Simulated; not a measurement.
According to PBEsol in a plane-wave PAW code, Ba in the bcc (W type) structure (Im-3m) relaxes to a = 4.876 Å.

Electronic character: metallic (no gap). Gap from PBEsol with spin–orbit coupling: none (metallic).

An equation-of-state fit gives a bulk modulus of 9.0 GPa. The relaxed-ion elastic constants in GPa are C11 = 12.7, C12 = 7.5, C44 = 11.2. The elastic constants imply a Debye temperature near 108 K.

Measured, for comparison: a (Å) 4.995 [static lattice; 0 K; as given in Gábor I. Csonka, John P. Perdew, Adrienn Ruzsinszky et al., Physical Review B (2009), arXiv:0903.4037] against 4.876; B₀ (GPa) 9.3 [static lattice; 0 K; as given in H. Levämäki, M. P. J. Punkkinen, K. Kokko et al., Physical Review B (2014), arXiv:1402.3671] against 9.0. The calculation is for a static lattice.

The PBEsol relaxation kept the symmetry of its start. As this level gives no gap, shear constants depend on the k-mesh and smearing (Fermi–Dirac, 0.1 eV here). Spin–orbit coupling is left out wherever it is not named.

Potentials: the earlier of the program's two PAW sets. The files were generated under PBE; for other functionals the program regenerates the frozen cores, and for LDA and PBEsol the local potential too.
